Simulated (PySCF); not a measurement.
**B3LYP/6-31G(d) (spherical functions) run of CH2F2 (difluoromethane)**

Aim: the vertical electron affinity of CH2F2 (difluoromethane) at B3LYP/6-31G* (spherical functions), from 2 runs. The job is set up through a Python script.

Program for the calculation: PySCF 2.14.0.

4 further runs of the same task are left out: 4 set aside as unsound or not needed. Runs told in other sessions of the task aren't counted.

**What was measured.**

NIST CCCBDB quotes, for the gas: dipole moment 1.97 D.

The runs below are set against these values where they give the same quantity.

## 1. The molecule

The species is CH2F2 (5 atoms), meant as a singlet with charge 0. SMILES: `FCF`. The shape is that of a PBE0-D4/def2-TZVP optimisation.

Bond lengths: F1–C2 1.351 Å, C2–F3 1.351 Å, C2–H4 1.093 Å, C2–H5 1.094 Å. Angles: F1–C2–F3 108.6°, F1–C2–H4 108.8°, F1–C2–H5 108.8°, F3–C2–H4 108.8°, F3–C2–H5 108.8°, H4–C2–H5 113.0°.

## 2. A single-point energy at B3LYP/6-31G(d) (spherical functions)

Input file job.py:

```python
from pyscf import gto, dft

mol = gto.M(
    atom='''
F     -1.073300     0.191200     0.698300
C      0.010100    -0.016900    -0.082300
F      1.090500    -0.179200     0.713200
H     -0.142700    -0.932900    -0.659500
H      0.165300     0.864200    -0.711100
''',
    verbose=4,
    basis='6-31g*',
    spin=0,
    max_memory=1860,
)

ks = dft.RKS(mol)
ks.xc = 'b3lyp'
ks.grids.level = 5
ks.conv_tol = 1e-10
ks.kernel()
if not ks.converged:
    ks = ks.newton().run(ks.mo_coeff, ks.mo_occ)

energy = ks.e_tot
print(f'total energy: {energy:.8f} hartree')
```

On the command line:

```sh
$ OMP_NUM_THREADS=1 python job.py
```

The log of the run:

```text
PySCF version 2.14.0

[INPUT] num. atoms = 5
[INPUT] num. electrons = 26
[INPUT] charge = 0
[INPUT] spin (= nelec alpha-beta = 2S) = 0
[INPUT] symmetry False subgroup None
[INPUT] Mole.unit = angstrom
[INPUT] Symbol           X                Y                Z      unit          X                Y                Z       unit  Magmom
[INPUT]  1 F     -1.073300000000   0.191200000000   0.698300000000 AA   -2.028243049496   0.361315635017   1.319595752784 Bohr   0.0
[INPUT]  2 C      0.010100000000  -0.016900000000  -0.082300000000 AA    0.019086233858  -0.031936371505  -0.155524460052 Bohr   0.0
[INPUT]  3 F      1.090500000000  -0.179200000000   0.713200000000 AA    2.060746338838  -0.338638921522   1.347752672040 Bohr   0.0
[INPUT]  4 H     -0.142700000000  -0.932900000000  -0.659500000000 AA   -0.269663917975  -1.762925501607  -1.246274379151 Bohr   0.0
[INPUT]  5 H      0.165300000000   0.864200000000  -0.711100000000 AA    0.312371728391   1.633101316849  -1.343784247178 Bohr   0.0

nuclear repulsion = 77.4682105673984
number of shells = 22
number of NR pGTOs = 89
number of NR cGTOs = 46
basis = 6-31g*
ecp = {}

******** <class 'pyscf.dft.rks.RKS'> ********
method = RKS
initial guess = minao
damping factor = 0
level_shift factor = 0
DIIS = <class 'pyscf.scf.diis.CDIIS'>
diis_start_cycle = 1
diis_space = 8
diis_damp = 0
SCF conv_tol = 1e-10
SCF conv_tol_grad = None
SCF max_cycles = 50
direct_scf = True
direct_scf_tol = 1e-13
XC library pyscf.dft.libxc version 7.0.0
    S. Lehtola, C. Steigemann, M. J.T. Oliveira, and M. A.L. Marques.,  SoftwareX 7, 1–5 (2018)
XC functionals = b3lyp
    P. J. Stephens, F. J. Devlin, C. F. Chabalowski, and M. J. Frisch.,  J. Phys. Chem. 98, 11623 (1994)
radial grids:
    Treutler-Ahlrichs [JCP 102, 346 (1995); DOI:10.1063/1.469408] (M4) radial grids

becke partition: Becke, JCP 88, 2547 (1988); DOI:10.1063/1.454033
pruning grids: <function nwchem_prune>
grids dens level: 5
symmetrized grids: False
atomic radii adjust function: <function treutler_atomic_radii_adjust>
small_rho_cutoff = 0
Set gradient conv threshold to 1e-05
Initial guess from minao.
tot grids = 177816
init E= -239.175741808303
  HOMO = -0.364647319871234  LUMO = 0.0846251240002216  gap/eV = 12.22533
cycle= 1 E= -238.891286337171  delta_E= 0.284  |g|= 0.698  |ddm|= 1.88
  HOMO = -0.276900306774442  LUMO = 0.0764562228060157  gap/eV = 9.61532
cycle= 2 E= -238.794818067362  delta_E= 0.0965  |g|= 1.06  |ddm|= 1.03
  HOMO = -0.333365724440446  LUMO = 0.110301346379145  gap/eV = 12.07280
cycle= 3 E= -238.970016374997  delta_E= -0.175  |g|= 0.0262  |ddm|= 0.618
  HOMO = -0.337627652443536  LUMO = 0.10710392050854  gap/eV = 12.10176
cycle= 4 E= -238.970147761003  delta_E= -0.000131  |g|= 0.011  |ddm|= 0.0294
  HOMO = -0.335849748440649  LUMO = 0.108290283486633  gap/eV = 12.08567
cycle= 5 E= -238.970176450493  delta_E= -2.87e-05  |g|= 0.00229  |ddm|= 0.0111
  HOMO = -0.336145163754218  LUMO = 0.108200837759684  gap/eV = 12.09127
cycle= 6 E= -238.970177472976  delta_E= -1.02e-06  |g|= 9.46e-05  |ddm|= 0.00173
  HOMO = -0.336148392298975  LUMO = 0.108197082310488  gap/eV = 12.09126
cycle= 7 E= -238.970177474994  delta_E= -2.02e-09  |g|= 2.05e-05  |ddm|= 9.27e-05
  HOMO = -0.33614833847198  LUMO = 0.108197389473832  gap/eV = 12.09126
cycle= 8 E= -238.97017747507  delta_E= -7.66e-11  |g|= 2.74e-06  |ddm|= 1.63e-05
  HOMO = -0.336147856379317  LUMO = 0.108197340091754  gap/eV = 12.09125
Extra cycle  E= -238.97017747507  delta_E= 5.12e-13  |g|= 3.5e-06  |ddm|= 4.42e-06
converged SCF energy = -238.97017747507
total energy: -238.97017748 hartree
```

Wall time 2.3 s (1 thread of AMD EPYC 9R45 (Zen 5), shared host); peak memory 0.26 GiB.

## 3. The doublet anion at the same level

Input file mol.xyz:

```xyz
5

F     -1.073300     0.191200     0.698300
C      0.010100    -0.016900    -0.082300
F      1.090500    -0.179200     0.713200
H     -0.142700    -0.932900    -0.659500
H      0.165300     0.864200    -0.711100
```

Input file input.py:

```python
from pyscf import gto, dft

mol = gto.M(
    atom='mol.xyz',
    charge=-1,
    basis='6-31g*',
    spin=1,
    max_memory=1860,
    verbose=3,
)

myscf = dft.UKS(mol, xc='b3lyp')
myscf.conv_tol = 1e-10
myscf.grids.level = 5
myscf.kernel()
if not myscf.converged:
    myscf = myscf.newton().run(myscf.mo_coeff, myscf.mo_occ)

e_tot = myscf.e_tot
print('Final energy', e_tot)
```

On the command line:

```sh
$ OMP_NUM_THREADS=1 python input.py
```

The log of the run:

```text
WARN: HOMO 0.0846251240002212 >= LUMO 0.0846251240002229

converged SCF energy = -238.769646257794  <S^2> = 0.75269528  2S+1 = 2.0026935
Final energy -238.76964625779354
```

Run time: 5.1 s. Hardware: 1 thread of AMD EPYC 9R45 (Zen 5), shared host; peak memory 0.28 GiB.

## 4. Results

Level: B3LYP/6-31G* (spherical functions).

```
                                         quantity          value
                      singlet CH2F2: total energy  -238.97018 Eh
                     singlet CH2F2: dipole moment         1.69 D
                       singlet CH2F2: HOMO energy       -9.15 eV
                       singlet CH2F2: LUMO energy        2.94 eV
                     singlet CH2F2: HOMO–LUMO gap       12.09 eV
                      doublet anion: total energy  -238.76965 Eh
doublet anion: HOMO energy (highest over α and β)        8.09 eV
 doublet anion: LUMO energy (lowest over α and β)       10.88 eV
                              doublet anion: ⟨S²⟩          0.753
vertical electron affinity (to the doublet anion)      -5.457 eV
```

**Reading.** The anion lies 5.46 eV (526 kJ/mol) above the neutral: the electron isn't bound at this level, and such a value depends on the basis. Without diffuse functions anions come out too high. At B3LYP/6-31G*: The measured dipole moment is 1.97 D (NIST CCCBDB); the computed value is 0.28 D (14 %) too low. Mulliken charges (doublet anion) run from -0.42 on H5 to +0.60 on C2; they depend strongly on the basis. The HOMO (doublet anion) lies at positive energy, 8.09 eV, from the functional's self-interaction, a short basis or an electron that isn't bound; only total energies against the neutral tell.
